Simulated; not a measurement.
**B₂ (singlet): B2PLYP, PBE-QIDH over a scan of the distance B1–B2, cc-pVDZ**

How well do these functionals follow the top wave-function level for B₂ (singlet) over a scan of the distance B1–B2?

The runs use an electronic-structure code, Gaussian basis; cc-pVDZ, all electrons in the functionals, frozen cores in the correlation of double hybrids and RPA.

The runs, in order: B2PLYP, PBE-QIDH, at 1.315 Å; 1.507 Å; 1.641 Å; 1.792 Å; 1.981 Å; 2.265 Å; 2.684 Å; 3.031 Å; 3.555 Å; 4.336 Å; 5.481 Å.

29 further runs of the same task are left out: 6 for a known fault of the program, 19 that didn't finish, 4 set aside as unsound or not needed.

## 1. What is computed

The geometry derives from a PBE0/def2-TZVP stationary point (not a proven minimum). One bond is set to the value named and the two fragments are kept rigid.

2 atoms, charge 0, spin multiplicity 1.

Atoms are counted from 1 here; the program's logs count them from 0.

Bond lengths: B1–B2 1.641 Å.

No dispersion term is added.

The geometry shown and the zero of energy belong to the point 1.641 Å. The yardstick, FCI, and other wave-function levels (R restricted, U unrestricted, valence and pair active spaces) come from earlier runs.

## 2. B2PLYP, 1.315 Å

in.yaml reads:

```yaml
crystal:
  periodic: [false, false, false]
  atoms:
    - {symbol: B, position_ang: [0.000000, 0.000000, 0.000000]}
    - {symbol: B, position_ang: [0.000000, 0.000000, 1.315000]}
basis:
  gaussian: {orbitals: cc-pVDZ}
magnetization: {spin_polarized: true, initial_magnetization: 0}
hamiltonian: {xc: {name: B2PLYP}}
correlation: {electrons: outside_noble_gas}
```

Launch:

```bash
$ dft run in.yaml --threads 1 --pin off --events-out ev --progress --plain --max-ram 2393MiB
```

The log of the run:

```text
Functional definition: B2PLYP
  name "B2PLYP"
  cite "Grimme, J. Chem. Phys. 124, 034108 (2006) doi:10.1063/1.2148954"
  cite "Becke, Phys. Rev. A 38, 3098 (1988) doi:10.1103/PhysRevA.38.3098"
  cite "Lee, Yang & Parr, Phys. Rev. B 37, 785 (1988) doi:10.1103/PhysRevB.37.785"
  parameter a = 0.53
  parameter c = 0.27
  exchange = (1 - a)*b88_x + a*exact_x
  correlation = (1 - c)*lyp_c + c*(mp2_os + mp2_ss)
266 factors; integrals over basis functions are off by at most 1.0e-3 eV
mean field evaluation 1: about -1338.2971 eV, gradient 4.6e0 eV
mean field evaluation 2: about -1338.2963 eV, gradient 4.6e0 eV
mean field evaluation 4: about -1338.5091 eV, gradient 4.3e-1 eV
mean field evaluation 8: about -1338.5108 eV, gradient 3.5e-4 eV
mean field evaluation 16: about -1338.6654 eV, gradient 9.9e-1 eV
mean field evaluation 32: about -1339.2212 eV, gradient 1.1e0 eV
mean field evaluation 64: about -1339.9522 eV, gradient 1.9e-1 eV
mean field -1340.64665900 eV, -49.2678559953 hartree, gradient 1.9e-6 eV, S^2 1.902774; 10 other end points of the search recorded, 0 dependent functions left out
2 core orbitals not correlated: weight in the atoms' cores, before any rotation towards them, 1.000 or more for the frozen orbitals, at most 0.000 for the correlated occupied ones
reference -1340.64675774 eV, -49.2678596240 hartree; 3, 3 occupied and 23, 23 virtual orbitals, 266 factors
second order -2.56202884 eV of doubles, -0.00000000 eV of singles
Total energy: -1341.33850553 eV, -49.2932808863 hartree
```

It took 1.3 s on 1 thread of AMD EPYC 7B13, shared host.

From the report: ⟨S²⟩ of the determinant 1.903 (pure singlet: 0.00). The determinant is far from a pure spin state, so its energy mixes those of several spin states (harmless only where they are near-degenerate, as at dissociation).

## 3. B2PLYP, 1.507 Å

Edit in.yaml of step 2 so:

```diff
@@ -4,3 +4,3 @@
     - {symbol: B, position_ang: [0.000000, 0.000000, 0.000000]}
-    - {symbol: B, position_ang: [0.000000, 0.000000, 1.315000]}
+    - {symbol: B, position_ang: [0.000000, 0.000000, 1.507000]}
 basis:
```

Launched as before.

The log of the run, cut to the lines that bear on the results:

```text
Functional definition: B2PLYP
  name "B2PLYP"
  cite "Grimme, J. Chem. Phys. 124, 034108 (2006) doi:10.1063/1.2148954"
  cite "Becke, Phys. Rev. A 38, 3098 (1988) doi:10.1103/PhysRevA.38.3098"
  cite "Lee, Yang & Parr, Phys. Rev. B 37, 785 (1988) doi:10.1103/PhysRevB.37.785"
[...]
266 factors; integrals over basis functions are off by at most 1.3e-3 eV
[...]
mean field -1341.92782442 eV, -49.3149379559 hartree, gradient 2.5e-6 eV, S^2 1.832524; 12 other end points of the search recorded, 0 dependent functions left out
2 core orbitals not correlated: weight in the atoms' cores, before any rotation towards them, 1.000 or more for the frozen orbitals, at most 0.000 for the correlated occupied ones
reference -1341.92792282 eV, -49.3149415723 hartree; 3, 3 occupied and 23, 23 virtual orbitals, 266 factors
second order -2.93959124 eV of doubles, -0.00000000 eV of singles
Total energy: -1342.72161245 eV, -49.3441091283 hartree
```

Run time: 1.5 s. Hardware: 1 thread of AMD EPYC 7B13, shared host.

From the report: ⟨S²⟩ of the determinant 1.833 (pure singlet: 0.00). The determinant is far from a pure spin state, so its energy mixes those of several spin states (harmless only where they are near-degenerate, as at dissociation).

## 4. B2PLYP, 1.641 Å

Edit in.yaml of step 3 so:

```diff
@@ -4,3 +4,3 @@
     - {symbol: B, position_ang: [0.000000, 0.000000, 0.000000]}
-    - {symbol: B, position_ang: [0.000000, 0.000000, 1.507000]}
+    - {symbol: B, position_ang: [0.000000, 0.000000, 1.640578]}
 basis:
```

The command is unchanged.

The log of the run, cut to the lines that bear on the results:

```text
Functional definition: B2PLYP
  name "B2PLYP"
  cite "Grimme, J. Chem. Phys. 124, 034108 (2006) doi:10.1063/1.2148954"
  cite "Becke, Phys. Rev. A 38, 3098 (1988) doi:10.1103/PhysRevA.38.3098"
  cite "Lee, Yang & Parr, Phys. Rev. B 37, 785 (1988) doi:10.1103/PhysRevB.37.785"
[...]
266 factors; integrals over basis functions are off by at most 1.4e-3 eV
[...]
mean field -1341.90848727 eV, -49.3142273290 hartree, gradient 2.2e-6 eV, S^2 1.763335; 11 other end points of the search recorded, 0 dependent functions left out
2 core orbitals not correlated: weight in the atoms' cores, before any rotation towards them, 1.000 or more for the frozen orbitals, at most 0.000 for the correlated occupied ones
reference -1341.90858746 eV, -49.3142310108 hartree; 3, 3 occupied and 23, 23 virtual orbitals, 266 factors
second order -3.23962202 eV of doubles, -0.00000000 eV of singles
Total energy: -1342.78328540 eV, -49.3463755674 hartree
```

Run time: 2.1 s. Hardware: 1 thread of AMD EPYC 7B13, shared host.

From the report: ⟨S²⟩ of the determinant 1.763 (pure singlet: 0.00). The determinant is far from a pure spin state, so its energy mixes those of several spin states (harmless only where they are near-degenerate, as at dissociation).

## 5. B2PLYP, 1.792 Å

Edit in.yaml of step 4 so:

```diff
@@ -4,3 +4,3 @@
     - {symbol: B, position_ang: [0.000000, 0.000000, 0.000000]}
-    - {symbol: B, position_ang: [0.000000, 0.000000, 1.640578]}
+    - {symbol: B, position_ang: [0.000000, 0.000000, 1.792000]}
 basis:
```

Launched as before.

The log of the run, cut to the lines that bear on the results:

```text
Functional definition: B2PLYP
  name "B2PLYP"
  cite "Grimme, J. Chem. Phys. 124, 034108 (2006) doi:10.1063/1.2148954"
  cite "Becke, Phys. Rev. A 38, 3098 (1988) doi:10.1103/PhysRevA.38.3098"
  cite "Lee, Yang & Parr, Phys. Rev. B 37, 785 (1988) doi:10.1103/PhysRevB.37.785"
[...]
266 factors; integrals over basis functions are off by at most 1.2e-3 eV
[...]
mean field -1341.84274615 eV, -49.3118113875 hartree, gradient 2.4e-6 eV, S^2 1.169562; 13 other end points of the search recorded, 0 dependent functions left out
2 core orbitals not correlated: weight in the atoms' cores, before any rotation towards them, 1.000 or more for the frozen orbitals, at most 0.000 for the correlated occupied ones
reference -1341.84284780 eV, -49.3118151229 hartree; 3, 3 occupied and 23, 23 virtual orbitals, 266 factors
second order -2.96632495 eV of doubles, -0.00000000 eV of singles
Total energy: -1342.64375553 eV, -49.3412479393 hartree
```

Wall time 1.6 s (1 thread of AMD EPYC 7B13, shared host).

From the report: ⟨S²⟩ of the determinant 1.170 (pure singlet: 0.00). The determinant is far from a pure spin state, so its energy mixes those of several spin states (harmless only where they are near-degenerate, as at dissociation).

From 1.641 Å: +0.140 eV.

## 6. B2PLYP, 1.981 Å

Edit in.yaml of step 5 so:

```diff
@@ -4,3 +4,3 @@
     - {symbol: B, position_ang: [0.000000, 0.000000, 0.000000]}
-    - {symbol: B, position_ang: [0.000000, 0.000000, 1.792000]}
+    - {symbol: B, position_ang: [0.000000, 0.000000, 1.981000]}
 basis:
```

Launched as before.

The log of the run, cut to the lines that bear on the results:

```text
Functional definition: B2PLYP
  name "B2PLYP"
  cite "Grimme, J. Chem. Phys. 124, 034108 (2006) doi:10.1063/1.2148954"
  cite "Becke, Phys. Rev. A 38, 3098 (1988) doi:10.1103/PhysRevA.38.3098"
  cite "Lee, Yang & Parr, Phys. Rev. B 37, 785 (1988) doi:10.1103/PhysRevB.37.785"
[...]
268 factors; integrals over basis functions are off by at most 1.1e-3 eV
[...]
mean field -1341.62630277 eV, -49.3038572397 hartree, gradient 1.9e-6 eV, S^2 1.133548; 12 other end points of the search recorded, 0 dependent functions left out
2 core orbitals not correlated: weight in the atoms' cores, before any rotation towards them, 1.000 or more for the frozen orbitals, at most 0.000 for the correlated occupied ones
reference -1341.62641005 eV, -49.3038611824 hartree; 3, 3 occupied and 23, 23 virtual orbitals, 268 factors
second order -3.00624319 eV of doubles, -0.00000000 eV of singles
Total energy: -1342.43809571 eV, -49.3336900803 hartree
```

It took 1.4 s on 1 thread of AMD EPYC 7B13, shared host.

From the report: ⟨S²⟩ of the determinant 1.134 (pure singlet: 0.00). The determinant is far from a pure spin state, so its energy mixes those of several spin states (harmless only where they are near-degenerate, as at dissociation).

From 1.641 Å: +0.345 eV.

## 7. B2PLYP, 2.265 Å

Edit in.yaml of step 6 so:

```diff
@@ -4,3 +4,3 @@
     - {symbol: B, position_ang: [0.000000, 0.000000, 0.000000]}
-    - {symbol: B, position_ang: [0.000000, 0.000000, 1.981000]}
+    - {symbol: B, position_ang: [0.000000, 0.000000, 2.265000]}
 basis:
```

Launched as before.

The log of the run, cut to the lines that bear on the results:

```text
Functional definition: B2PLYP
  name "B2PLYP"
  cite "Grimme, J. Chem. Phys. 124, 034108 (2006) doi:10.1063/1.2148954"
  cite "Becke, Phys. Rev. A 38, 3098 (1988) doi:10.1103/PhysRevA.38.3098"
  cite "Lee, Yang & Parr, Phys. Rev. B 37, 785 (1988) doi:10.1103/PhysRevB.37.785"
[...]
266 factors; integrals over basis functions are off by at most 1.7e-3 eV
[...]
mean field -1341.05254367 eV, -49.2827719820 hartree, gradient 3.2e-6 eV, S^2 1.042009; 12 other end points of the search recorded, 0 dependent functions left out
2 core orbitals not correlated: weight in the atoms' cores, before any rotation towards them, 1.000 or more for the frozen orbitals, at most 0.000 for the correlated occupied ones
reference -1341.05265492 eV, -49.2827760701 hartree; 3, 3 occupied and 23, 23 virtual orbitals, 266 factors
second order -3.18149697 eV of doubles, -0.00000000 eV of singles
Total energy: -1341.91165910 eV, -49.3143438915 hartree
```

It took 1.2 s on 1 thread of AMD EPYC 7B13, shared host.

From the report: ⟨S²⟩ of the determinant 1.042 (pure singlet: 0.00). The determinant is far from a pure spin state, so its energy mixes those of several spin states (harmless only where they are near-degenerate, as at dissociation).

From 1.641 Å: +0.872 eV.

## 8. B2PLYP, 2.684 Å

Edit in.yaml of step 7 so:

```diff
@@ -4,3 +4,3 @@
     - {symbol: B, position_ang: [0.000000, 0.000000, 0.000000]}
-    - {symbol: B, position_ang: [0.000000, 0.000000, 2.265000]}
+    - {symbol: B, position_ang: [0.000000, 0.000000, 2.684000]}
 basis:
```

Same command.

The log of the run, cut to the lines that bear on the results:

```text
Functional definition: B2PLYP
  name "B2PLYP"
  cite "Grimme, J. Chem. Phys. 124, 034108 (2006) doi:10.1063/1.2148954"
  cite "Becke, Phys. Rev. A 38, 3098 (1988) doi:10.1103/PhysRevA.38.3098"
  cite "Lee, Yang & Parr, Phys. Rev. B 37, 785 (1988) doi:10.1103/PhysRevB.37.785"
[...]
266 factors; integrals over basis functions are off by at most 1.2e-3 eV
[...]
mean field -1340.20719779 eV, -49.2517060938 hartree, gradient 5.6e-6 eV, S^2 0.948146; 13 other end points of the search recorded, 0 dependent functions left out
2 core orbitals not correlated: weight in the atoms' cores, before any rotation towards them, 1.000 or more for the frozen orbitals, at most 0.000 for the correlated occupied ones
reference -1340.20731903 eV, -49.2517105494 hartree; 3, 3 occupied and 23, 23 virtual orbitals, 266 factors
second order -3.27381205 eV of doubles, -0.00000000 eV of singles
Total energy: -1341.09124829 eV, -49.2841943503 hartree
```

Wall time 1.7 s (1 thread of AMD EPYC 7B13, shared host).

From the report: ⟨S²⟩ of the determinant 0.948 (pure singlet: 0.00). The determinant is far from a pure spin state, so its energy mixes those of several spin states (harmless only where they are near-degenerate, as at dissociation).

From 1.641 Å: +1.692 eV.

## 9. B2PLYP, 3.031 Å

Edit in.yaml of step 8 so:

```diff
@@ -4,3 +4,3 @@
     - {symbol: B, position_ang: [0.000000, 0.000000, 0.000000]}
-    - {symbol: B, position_ang: [0.000000, 0.000000, 2.684000]}
+    - {symbol: B, position_ang: [0.000000, 0.000000, 3.031000]}
 basis:
```

The command is unchanged.

The log of the run, cut to the lines that bear on the results:

```text
Functional definition: B2PLYP
  name "B2PLYP"
  cite "Grimme, J. Chem. Phys. 124, 034108 (2006) doi:10.1063/1.2148954"
  cite "Becke, Phys. Rev. A 38, 3098 (1988) doi:10.1103/PhysRevA.38.3098"
  cite "Lee, Yang & Parr, Phys. Rev. B 37, 785 (1988) doi:10.1103/PhysRevB.37.785"
[...]
266 factors; integrals over basis functions are off by at most 1.3e-3 eV
[...]
mean field -1339.92337094 eV, -49.2412756493 hartree, gradient 3.0e-6 eV, S^2 0.976627; 13 other end points of the search recorded, 0 dependent functions left out
2 core orbitals not correlated: weight in the atoms' cores, before any rotation towards them, 1.000 or more for the frozen orbitals, at most 0.000 for the correlated occupied ones
reference -1339.92349653 eV, -49.2412802648 hartree; 3, 3 occupied and 23, 23 virtual orbitals, 266 factors
second order -2.87111193 eV of doubles, -0.00000000 eV of singles
Total energy: -1340.69869675 eV, -49.2697683474 hartree
```

Run time: 2.1 s. Hardware: 1 thread of AMD EPYC 7B13, shared host.

From the report: ⟨S²⟩ of the determinant 0.977 (pure singlet: 0.00). The determinant is far from a pure spin state, so its energy mixes those of several spin states (harmless only where they are near-degenerate, as at dissociation).

From 1.641 Å: +2.085 eV.

## 10. B2PLYP, 3.555 Å

Edit in.yaml of step 9 so:

```diff
@@ -4,3 +4,3 @@
     - {symbol: B, position_ang: [0.000000, 0.000000, 0.000000]}
-    - {symbol: B, position_ang: [0.000000, 0.000000, 3.031000]}
+    - {symbol: B, position_ang: [0.000000, 0.000000, 3.555000]}
 basis:
```

Same command.

The log of the run, cut to the lines that bear on the results:

```text
Functional definition: B2PLYP
  name "B2PLYP"
  cite "Grimme, J. Chem. Phys. 124, 034108 (2006) doi:10.1063/1.2148954"
  cite "Becke, Phys. Rev. A 38, 3098 (1988) doi:10.1103/PhysRevA.38.3098"
  cite "Lee, Yang & Parr, Phys. Rev. B 37, 785 (1988) doi:10.1103/PhysRevB.37.785"
[...]
266 factors; integrals over basis functions are off by at most 3.5e-4 eV
[...]
mean field -1339.81236792 eV, -49.2371963638 hartree, gradient 1.5e-9 eV, S^2 0.995140; 13 other end points of the search recorded, 0 dependent functions left out
2 core orbitals not correlated: weight in the atoms' cores, before any rotation towards them, 1.000 or more for the frozen orbitals, at most 0.000 for the correlated occupied ones
reference -1339.81249847 eV, -49.2372011611 hartree; 3, 3 occupied and 23, 23 virtual orbitals, 266 factors
second order -2.71205184 eV of doubles, -0.00000000 eV of singles
Total energy: -1340.54475246 eV, -49.2641109991 hartree
```

Run time: 3.5 s. Hardware: 1 thread of AMD EPYC 7B13, shared host.

From the report: ⟨S²⟩ of the determinant 0.995 (pure singlet: 0.00). The determinant is far from a pure spin state, so its energy mixes those of several spin states (harmless only where they are near-degenerate, as at dissociation).

From 1.641 Å: +2.239 eV.

## 11. B2PLYP, 4.336 Å

Edit in.yaml of step 10 so:

```diff
@@ -4,3 +4,3 @@
     - {symbol: B, position_ang: [0.000000, 0.000000, 0.000000]}
-    - {symbol: B, position_ang: [0.000000, 0.000000, 3.555000]}
+    - {symbol: B, position_ang: [0.000000, 0.000000, 4.336000]}
 basis:
```

The command is unchanged.

The log of the run, cut to the lines that bear on the results:

```text
Functional definition: B2PLYP
  name "B2PLYP"
  cite "Grimme, J. Chem. Phys. 124, 034108 (2006) doi:10.1063/1.2148954"
  cite "Becke, Phys. Rev. A 38, 3098 (1988) doi:10.1103/PhysRevA.38.3098"
  cite "Lee, Yang & Parr, Phys. Rev. B 37, 785 (1988) doi:10.1103/PhysRevB.37.785"
[...]
266 factors; integrals over basis functions are off by at most 3.4e-4 eV
[...]
mean field -1339.77256851 eV, -49.2357337622 hartree, gradient 2.6e-6 eV, S^2 1.008600; 11 other end points of the search recorded, 0 dependent functions left out
2 core orbitals not correlated: weight in the atoms' cores, before any rotation towards them, 1.000 or more for the frozen orbitals, at most 0.000 for the correlated occupied ones
reference -1339.77270913 eV, -49.2357389300 hartree; 3, 3 occupied and 23, 23 virtual orbitals, 266 factors
second order -2.65629237 eV of doubles, -0.00000000 eV of singles
Total energy: -1340.48990807 eV, -49.2620955049 hartree
```

Run time: 5.5 s. Hardware: 1 thread of AMD EPYC 7B13, shared host.

From the report: ⟨S²⟩ of the determinant 1.009 (pure singlet: 0.00). The determinant is far from a pure spin state, so its energy mixes those of several spin states (harmless only where they are near-degenerate, as at dissociation).

From 1.641 Å: +2.293 eV.

## 12. B2PLYP, 5.481 Å

Edit in.yaml of step 11 so:

```diff
@@ -4,3 +4,3 @@
     - {symbol: B, position_ang: [0.000000, 0.000000, 0.000000]}
-    - {symbol: B, position_ang: [0.000000, 0.000000, 4.336000]}
+    - {symbol: B, position_ang: [0.000000, 0.000000, 5.481000]}
 basis:
```

The command is unchanged.

The log of the run, cut to the lines that bear on the results:

```text
Functional definition: B2PLYP
  name "B2PLYP"
  cite "Grimme, J. Chem. Phys. 124, 034108 (2006) doi:10.1063/1.2148954"
  cite "Becke, Phys. Rev. A 38, 3098 (1988) doi:10.1103/PhysRevA.38.3098"
  cite "Lee, Yang & Parr, Phys. Rev. B 37, 785 (1988) doi:10.1103/PhysRevB.37.785"
[...]
266 factors; integrals over basis functions are off by at most 4.4e-4 eV
[...]
mean field -1339.75869143 eV, -49.2352237892 hartree, gradient 2.3e-6 eV, S^2 1.008456; 12 other end points of the search recorded, 0 dependent functions left out
2 core orbitals not correlated: weight in the atoms' cores, before any rotation towards them, 1.000 or more for the frozen orbitals, at most 0.000 for the correlated occupied ones
reference -1339.75884021 eV, -49.2352292565 hartree; 3, 3 occupied and 23, 23 virtual orbitals, 266 factors
second order -2.64444783 eV of doubles, -0.00000000 eV of singles
Total energy: -1340.47284112 eV, -49.2614683061 hartree
```

It took 4.8 s on 1 thread of AMD EPYC 7B13, shared host.

From the report: ⟨S²⟩ of the determinant 1.008 (pure singlet: 0.00). The determinant is far from a pure spin state, so its energy mixes those of several spin states (harmless only where they are near-degenerate, as at dissociation).

From 1.641 Å: +2.310 eV.

## 13. PBE-QIDH, 1.315 Å

in.yaml reads:

```yaml
crystal:
  periodic: [false, false, false]
  atoms:
    - {symbol: B, position_ang: [0.000000, 0.000000, 0.000000]}
    - {symbol: B, position_ang: [0.000000, 0.000000, 1.315000]}
basis:
  gaussian: {orbitals: cc-pVDZ}
magnetization: {spin_polarized: true, initial_magnetization: 0}
hamiltonian: {xc: {name: PBE-QIDH}}
correlation: {electrons: outside_noble_gas}
```

The command is unchanged.

The log of the run, cut to the lines that bear on the results:

```text
Functional definition: PBE-QIDH
  name "PBE-QIDH"
  cite "Brémond, Sancho-García, Pérez-Jiménez & Adamo, J. Chem. Phys. 141, 031101 (2014) doi:10.1063/1.4890314"
  cite "Perdew, Burke & Ernzerhof, Phys. Rev. Lett. 77, 3865 (1996) doi:10.1103/PhysRevLett.77.3865"
[...]
266 factors; integrals over basis functions are off by at most 1.0e-3 eV
[...]
mean field -1339.61698531 eV, -49.2300161851 hartree, gradient 3.1e-6 eV, S^2 1.927579; 10 other end points of the search recorded, 0 dependent functions left out
2 core orbitals not correlated: weight in the atoms' cores, before any rotation towards them, 1.000 or more for the frozen orbitals, at most 0.000 for the correlated occupied ones
reference -1339.61699304 eV, -49.2300164691 hartree; 3, 3 occupied and 23, 23 virtual orbitals, 266 factors
second order -2.26581354 eV of doubles, -0.00000000 eV of singles
Total energy: -1340.37226422 eV, -49.2577721730 hartree
```

Run time: 1.1 s. Hardware: 1 thread of AMD EPYC 7B13, shared host.

From the report: ⟨S²⟩ of the determinant 1.928 (pure singlet: 0.00). The determinant is far from a pure spin state, so its energy mixes those of several spin states (harmless only where they are near-degenerate, as at dissociation).

## 14. PBE-QIDH, 1.507 Å

Edit in.yaml of step 13 so:

```diff
@@ -4,3 +4,3 @@
     - {symbol: B, position_ang: [0.000000, 0.000000, 0.000000]}
-    - {symbol: B, position_ang: [0.000000, 0.000000, 1.315000]}
+    - {symbol: B, position_ang: [0.000000, 0.000000, 1.507000]}
 basis:
```

The command is unchanged.

The log of the run, cut to the lines that bear on the results:

```text
Functional definition: PBE-QIDH
  name "PBE-QIDH"
  cite "Brémond, Sancho-García, Pérez-Jiménez & Adamo, J. Chem. Phys. 141, 031101 (2014) doi:10.1063/1.4890314"
  cite "Perdew, Burke & Ernzerhof, Phys. Rev. Lett. 77, 3865 (1996) doi:10.1103/PhysRevLett.77.3865"
[...]
266 factors; integrals over basis functions are off by at most 1.3e-3 eV
[...]
mean field -1340.88134770 eV, -49.2764806460 hartree, gradient 2.2e-6 eV, S^2 1.877153; 9 other end points of the search recorded, 0 dependent functions left out
2 core orbitals not correlated: weight in the atoms' cores, before any rotation towards them, 1.000 or more for the frozen orbitals, at most 0.000 for the correlated occupied ones
reference -1340.88135530 eV, -49.2764809252 hartree; 3, 3 occupied and 23, 23 virtual orbitals, 266 factors
second order -2.53117234 eV of doubles, -0.00000000 eV of singles
Total energy: -1341.72507941 eV, -49.3074872145 hartree
```

It took 1 s on 1 thread of AMD EPYC 7B13, shared host.

From the report: ⟨S²⟩ of the determinant 1.877 (pure singlet: 0.00). The determinant is far from a pure spin state, so its energy mixes those of several spin states (harmless only where they are near-degenerate, as at dissociation).

(Continued in part 2 of 2.)
